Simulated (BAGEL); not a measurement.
# CH3Cl (chloromethane): FCI/STO-3G (density fitting with qzvpp-jkfit)

What is the vertical ionisation energy of CH3Cl (chloromethane) at FCI/STO-3G (density fitting with qzvpp-jkfit)? 

The calculation is run with BAGEL 1.2.2.

5 further runs of the same task are left out: 1 that didn't finish, 4 set aside as unsound or not needed. Runs told in other sessions of the task aren't counted.

**Experimental background.**

NIST CCCBDB quotes, for the gas: vertical ionisation energy 11.29 eV.

The results are compared with them further down.

## Step 1: The system as given

CH3Cl has 5 atoms, charge 0, and is taken as a singlet. As SMILES, `CCl`. Geometry: relaxed at PBE0-D4/def2-TZVP.

Bond lengths: C1–Cl2 1.773 Å, C1–H3 1.087 Å, C1–H4 1.088 Å, C1–H5 1.088 Å. Angles: Cl2–C1–H3 108.7°, Cl2–C1–H4 108.7°, Cl2–C1–H5 108.6°, H3–C1–H4 110.3°, H3–C1–H5 110.3°, H4–C1–H5 110.3°.

## Step 2: A single-point energy at FCI/STO-3G (density fitting with qzvpp-jkfit)

Contents of input.json:

```json
{ "bagel" : [

{
  "title" : "molecule",
  "basis" : "sto-3g",
  "df_basis" : "qzvpp-jkfit",
  "angstrom" : true,
  "geometry" : [
    { "atom" : "C", "xyz" : [      -0.120900,       0.010000,       0.051300 ] },
    { "atom" : "Cl", "xyz" : [       1.469400,      -0.290800,      -0.672500 ] },
    { "atom" : "H", "xyz" : [      -0.284800,      -0.715400,       0.844700 ] },
    { "atom" : "H", "xyz" : [      -0.880000,      -0.097100,      -0.720100 ] },
    { "atom" : "H", "xyz" : [      -0.133800,       1.019700,       0.455100 ] }
  ]
},

{
  "title" : "hf"
},

{
  "title" : "fci",
  "nstate" : 1,
  "ncore" : 6
}

]}
```

The run is started by

```console
BAGEL_NUM_THREADS=1 BAGEL input.json > input.out
```

The log of the run:

```text
* using 1 threads per process

  ===============================================================
  ===============================================================

  *** Geometry ***

  { "atom" : "C", "xyz" : [     -0.228468,      0.018897,      0.096943 ] },
  { "atom" : "Cl", "xyz" : [      2.776764,     -0.549532,     -1.270841 ] },
  { "atom" : "H", "xyz" : [     -0.538194,     -1.351910,      1.596252 ] },
  { "atom" : "H", "xyz" : [     -1.662959,     -0.183492,     -1.360792 ] },
  { "atom" : "H", "xyz" : [     -0.252845,      1.926954,      0.860014 ] },

  Number of auxiliary basis functions:      257

  Since a DF basis is specified, we compute 2- and 3-index integrals:
    o Being stored without compression. Storage requirement is 0.001 GB

  Number of basis functions:       17
  Number of electrons      :       26

    * METHOD: MOLECULE                             0.06

  *** RHF ***

  === Nuclear Repulsion ===
    51.5382871537

      * DIIS with orbital gradients will be used.

  === RHF iteration (sto-3g) ===
      0       -493.68147025          0.01837855           0.00
      1       -493.72019315          0.00515884           0.00
      2       -493.72263408          0.00098942           0.00
      3       -493.72279287          0.00004148           0.00
      4       -493.72279322          0.00000700           0.00
      5       -493.72279323          0.00000067           0.00
      6       -493.72279323          0.00000008           0.00
      7       -493.72279323          0.00000001           0.00
    * SCF iteration converged.

    * Permanent dipole moment:
           (    0.796059,    -0.150586,    -0.362299) a.u.

    * METHOD: HF                                   0.08

  ---------------------------
        FCI calculation
  ---------------------------

  Performs exactly the same way as Knowles & Handy 1984 CPL

  o alpha-beta strings
      length:           660
  o size of the space
      determinant space:  108900
      spin-adapted space: 32670

  o single displacement lists (alpha)
      length:         11550
  o single displacement lists (beta)
      length:         11550

     guess   0:   closed 1111111....          open ...........

  === FCI iteration ===

      0  0      -493.72279323     1.18e-03      0.18
      1  0      -493.79990441     4.16e-04      0.18
      2  0      -493.80695981     1.44e-04      0.18
      3  0      -493.80767949     4.83e-05      0.18
      4  0      -493.80775631     1.36e-05      0.18
      5  0      -493.80776142     4.57e-06      0.18
      6  0      -493.80776192     1.22e-06      0.18
      7  0      -493.80776196     3.46e-07      0.18
      8  0      -493.80776197     9.62e-08      0.18
      9  0      -493.80776197     2.74e-08      0.18
     10  0      -493.80776197     7.76e-09      0.18
     11  0      -493.80776197     2.47e-09      0.18
     12  0      -493.80776197     7.61e-10      0.18
     13  0      -493.80776197     2.31e-10      0.18
     14  0 *    -493.80776197     7.02e-11      0.17

     * ci vector, state   0, <S^2> = -0.0000
       2222222....     0.9745402923
       2222.222...    -0.1018910427
       222.222.2..    -0.0612661765
       22.2222..2.    -0.0612156342

    * METHOD: FCI                                  2.77

  ===============================================================
```

Wall time 3.3 s (1 thread of Arm Neoverse N1, shared host); peak memory 0.18 GiB.

## Step 3: The doublet cation

Contents of input.json:

```json
{ "bagel": [

{
  "title": "molecule",
  "basis": "sto-3g",
  "df_basis": "qzvpp-jkfit",
  "angstrom": true,
  "geometry": [
    { "atom": "C", "xyz": [   -0.120900,    0.010000,    0.051300 ] },
    { "atom": "Cl", "xyz": [    1.469400,   -0.290800,   -0.672500 ] },
    { "atom": "H", "xyz": [   -0.284800,   -0.715400,    0.844700 ] },
    { "atom": "H", "xyz": [   -0.880000,   -0.097100,   -0.720100 ] },
    { "atom": "H", "xyz": [   -0.133800,    1.019700,    0.455100 ] }
  ]
},
{ "title": "hf", "charge": 2 },
{ "title": "fci", "nstate": 1, "charge": 1, "ncore": 6, "nspin": 1 }

]}
```

The run is started by

```console
BAGEL_NUM_THREADS=1 BAGEL input.json > input.out
```

The log of the run:

```text
* using 1 threads per process

  ===============================================================
  ===============================================================

  *** Geometry ***

  { "atom" : "C", "xyz" : [     -0.228468,      0.018897,      0.096943 ] },
  { "atom" : "Cl", "xyz" : [      2.776764,     -0.549532,     -1.270841 ] },
  { "atom" : "H", "xyz" : [     -0.538194,     -1.351910,      1.596252 ] },
  { "atom" : "H", "xyz" : [     -1.662959,     -0.183492,     -1.360792 ] },
  { "atom" : "H", "xyz" : [     -0.252845,      1.926954,      0.860014 ] },

  Number of auxiliary basis functions:      257

  Since a DF basis is specified, we compute 2- and 3-index integrals:
    o Being stored without compression. Storage requirement is 0.001 GB

  Number of basis functions:       17
  Number of electrons      :       26

    * METHOD: MOLECULE                             0.06

  *** RHF ***

  === Nuclear Repulsion ===
    51.5382871537

      * DIIS with orbital gradients will be used.

  === RHF iteration (sto-3g) ===
      0       -492.41731869          0.03744796           0.00
      1       -492.49543531          0.02391568           0.00
      2       -492.54011329          0.00385495           0.00
      3       -492.54386816          0.00187163           0.00
      4       -492.54510131          0.00038823           0.00
      5       -492.54514080          0.00005426           0.00
[... 23 lines of this table left out ...]
     29       -492.54513951          0.00000001           0.00
     30       -492.54513951          0.00000001           0.00
    * SCF iteration converged.

    * Permanent dipole moment:
           (    1.066708,    -0.305506,    -0.387353) a.u.

    * METHOD: HF                                   0.14

  ---------------------------
        FCI calculation
  ---------------------------

  Performs exactly the same way as Knowles & Handy 1984 CPL

  o alpha-beta strings
      length:           792
  o size of the space
      determinant space:  152460
      spin-adapted space: 76230

  o single displacement lists (alpha)
      length:         11550
  o single displacement lists (beta)
      length:         16632

     guess   0:   closed 111111.....          open ......1....

  === FCI iteration ===

      0  0      -493.33540753     1.04e-03      0.25
      1  0      -493.43237537     4.49e-04      0.25
      2  0      -493.44813429     1.65e-04      0.25
      3  0      -493.44976042     5.48e-05      0.25
      4  0      -493.44991877     1.90e-05      0.25
      5  0      -493.44994052     7.62e-06      0.25
[... 12 lines of this table left out ...]
     18  0      -493.44994601     7.26e-09      0.26
     19  0      -493.44994601     1.52e-08      0.26
    ** throwing out 1 trial vectors **
     20  0      -493.44994601     1.67e-08      0.26
    ** throwing out 1 trial vectors **
     21  0      -493.44994601     1.04e-08      0.26
    ** throwing out 1 trial vectors **
     22  0      -493.44994601     5.34e-09      0.26
    ** throwing out 1 trial vectors **
     23  0      -493.44994601     2.98e-09      0.26
    ** throwing out 1 trial vectors **
     24  0      -493.44994601     1.47e-09      0.26
    ** throwing out 1 trial vectors **
     25  0      -493.44994601     5.55e-10      0.26
    ** throwing out 1 trial vectors **
     26  0      -493.44994601     1.99e-10      0.26
    ** throwing out 1 trial vectors **
     27  0 *    -493.44994601     6.55e-11      0.24

     * ci vector, state   0, <S^2> = 0.7500
       222222a....     0.9461679136
       2222a22....     0.1879853768
       222a22ab...     0.0911637078
       222b22aa...    -0.0692692522
       222.22a2...     0.0635780988
       2222.2a.2..     0.0558257961

    * METHOD: FCI                                  7.23

  ===============================================================
```

It took 7.8 s on 1 thread of Arm Neoverse N1, shared host; peak memory 0.25 GiB.

## Step 4: Results

At FCI/STO-3G (density fitting with qzvpp-jkfit), 6 core orbitals frozen:

```
                                          quantity          value
                       singlet CH3Cl: total energy  -493.80776 Eh
                      doublet cation: total energy  -493.44995 Eh
vertical ionisation energy (to the doublet cation)       9.737 eV
```

The vertical ionisation energy comes to 9.74 eV (225 kcal/mol). The measured vertical value is 11.29 eV (NIST CCCBDB): this level is 1.55 eV (14 %) too low. In a minimal basis such a difference can be off by several eV, whatever the method.
